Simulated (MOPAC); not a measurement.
A run for MOPAC: PM3 on Si2H6 (SMILES [SiH3][SiH3]).

```
PM3 1SCF PRECISE CHARGE=0 THREADS=1
H6Si2

Si     1.01677842 1    -0.13381436 1     3.68165646 1
Si    -1.13154223 1     0.46763149 1     2.96148175 1
H      1.81496572 1    -0.67385953 1     2.55449557 1
H      0.93083401 1    -1.17096000 1     4.73863268 1
H      1.72125695 1     1.04841343 1     4.23512421 1
H     -1.05309844 1     1.51219835 1     1.91209080 1
H     -1.91600732 1     1.00041735 1     4.10243329 1
H     -1.84138958 1    -0.71066948 1     2.40800976 1
```

Program output:

```
*******************************************************************************
 **                                                                           **
 **                              MOPAC v23.2.5                                **
 **                                                                           **
 *******************************************************************************
 ** MOPAC's Digital Object Identifier: https://doi.org/10.5281/zenodo.6511958 **
 **                                                                           **
 ** Please cite the open-source release paper for use of this MOPAC version:  **
 ** J. E. Moussa and J. J. P. Stewart (2026)                                  **
 ** MOPAC: An open-source semiempirical molecular orbital program             **
 ** J. Open Source Softw., 11(119), 8025, https://doi.org/10.21105/joss.08025 **
 *******************************************************************************

                              PM3 CALCULATION RESULTS

 *******************************************************************************
 *  PM3        - The PM3 Hamiltonian to be used
 *
 *
 *
 *                 CHARGE ON SYSTEM = 0
 *
 *
 *
 *  PRECISE    - TIGHTER CRITERIA TO BE USED
 *  1SCF       - DO 1 SCF AND THEN STOP
 *  THREADS=1  - MULTI-THREADING NOT USED
 *  T=         - A TIME OF 172800.0 SECONDS REQUESTED
 *  DUMP=N     - RESTART FILE WRITTEN EVERY 7200.0 SECONDS REQUESTED
 *******************************************************************************
PM3 1SCF PRECISE CHARGE=0 THREADS=1
 H6Si2

   ATOM   CHEMICAL          X               Y               Z
  NUMBER   SYMBOL      (ANGSTROMS)     (ANGSTROMS)     (ANGSTROMS)

     1      Si          1.01677842  *  -0.13381436  *   3.68165646  *
     2      Si         -1.13154223  *   0.46763149  *   2.96148175  *
     3       H          1.81496572  *  -0.67385953  *   2.55449557  *
     4       H          0.93083401  *  -1.17096000  *   4.73863268  *
     5       H          1.72125695  *   1.04841343  *   4.23512421  *
     6       H         -1.05309844  *   1.51219835  *   1.91209080  *
     7       H         -1.91600732  *   1.00041735  *   4.10243329  *
     8       H         -1.84138958  *  -0.71066948  *   2.40800976  *



          CARTESIAN COORDINATES

    NO.       ATOM           X           Y           Z

     1        Si          1.0168     -0.1338      3.6817
     2        Si         -1.1315      0.4676      2.9615
     3         H          1.8150     -0.6739      2.5545
     4         H          0.9308     -1.1710      4.7386
     5         H          1.7213      1.0484      4.2351
     6         H         -1.0531      1.5122      1.9121
     7         H         -1.9160      1.0004      4.1024
     8         H         -1.8414     -0.7107      2.4080

  H: (PM3): J. J. P. STEWART, J. COMP. CHEM. 10, 209 (1989).
 Si: (PM3): J. J. P. STEWART, J. COMP. CHEM. 10, 209 (1989).

           Empirical Formula: H6 Si2  =     8 atoms



      MOLECULAR POINT GROUP   :   D3d


      RHF CALCULATION, NO. OF DOUBLY OCCUPIED LEVELS = 7


 -------------------------------------------------------------------------------
 PM3 1SCF PRECISE CHARGE=0 THREADS=1
 H6Si2



     1SCF WAS SPECIFIED, SO BFGS WAS NOT USED
     SCF FIELD WAS ACHIEVED


                              PM3 CALCULATION
                                                       MOPAC v23.2.5 Linux




          FINAL HEAT OF FORMATION =         18.16929 KCAL/MOL =      76.02032 KJ/MOL


          COSMO AREA              =        117.92 SQUARE ANGSTROMS
          COSMO VOLUME            =        109.32 CUBIC ANGSTROMS

          IONIZATION POTENTIAL    =         10.013503 EV
          HOMO LUMO ENERGIES (EV) =        -10.014 -1.293
          NO. OF FILLED LEVELS    =          7
          MOLECULAR WEIGHT        =         62.2184         POINT GROUP:  D3d

          MOLECULAR DIMENSIONS (Angstroms)

            Atom       Atom       Distance
            H     8    H     5     4.37323
            H     4    H     6     4.02165
            H     3    H     7     3.85679


          SCF CALCULATIONS        =          1





   ATOM   CHEMICAL          X               Y               Z
  NUMBER   SYMBOL      (ANGSTROMS)     (ANGSTROMS)     (ANGSTROMS)

     1      Si          1.01677842  *  -0.13381436  *   3.68165646  *
     2      Si         -1.13154223  *   0.46763149  *   2.96148175  *
     3       H          1.81496572  *  -0.67385953  *   2.55449557  *
     4       H          0.93083401  *  -1.17096000  *   4.73863268  *
     5       H          1.72125695  *   1.04841343  *   4.23512421  *
     6       H         -1.05309844  *   1.51219835  *   1.91209080  *
     7       H         -1.91600732  *   1.00041735  *   4.10243329  *
     8       H         -1.84138958  *  -0.71066948  *   2.40800976  *

                             CARTESIAN COORDINATES

   1   Si        1.016778420    -0.133814360     3.681656460
   2   Si       -1.131542230     0.467631490     2.961481750
   3    H        1.814965720    -0.673859530     2.554495570
   4    H        0.930834010    -1.170960000     4.738632680
   5    H        1.721256950     1.048413430     4.235124210
   6    H       -1.053098440     1.512198350     1.912090800
   7    H       -1.916007320     1.000417350     4.102433290
   8    H       -1.841389580    -0.710669480     2.408009760


           Empirical Formula: H6 Si2  =     8 atoms



      MOLECULAR POINT GROUP   :   D3d


                  EIGENVALUES
 -16.77723 -15.63949 -12.81922 -12.81527 -10.96965 -10.96557 -10.01350  -1.29280
   0.88837   1.52916   1.76943   1.77149   2.40435   2.40671


              NET ATOMIC CHARGES AND DIPOLE CONTRIBUTIONS

  ATOM NO.   TYPE          CHARGE      No. of ELECS.   s-Pop       p-Pop
    1         Si           0.337488        3.6625     0.95936     2.70315
    2         Si           0.338211        3.6618     0.95900     2.70279
    3          H          -0.112709        1.1127     1.11271
    4          H          -0.112675        1.1127     1.11267
    5          H          -0.112667        1.1127     1.11267
    6          H          -0.112519        1.1125     1.11252
    7          H          -0.112617        1.1126     1.11262
    8          H          -0.112512        1.1125     1.11251
 DIPOLE           X         Y         Z       TOTAL
 POINT-CHG.    -0.007    -0.000    -0.014     0.016
 HYBRID         0.003     0.001     0.009     0.010
 SUM           -0.004     0.000    -0.005     0.007


          ATOMIC ORBITAL ELECTRON POPULATIONS

     Atom    s        px        py        pz
    1 Si   0.95936   0.92719   0.88711   0.88885
    2 Si   0.95900   0.92731   0.88705   0.88843
    3  H   1.11271
    4  H   1.11267
    5  H   1.11267
    6  H   1.11252
    7  H   1.11262
    8  H   1.11251

 **********************
 *                    *
 * JOB ENDED NORMALLY *
 *                    *
 **********************




 == MOPAC DONE ==
```

The run finished.

Cost: around 0.04 core-seconds (rough).
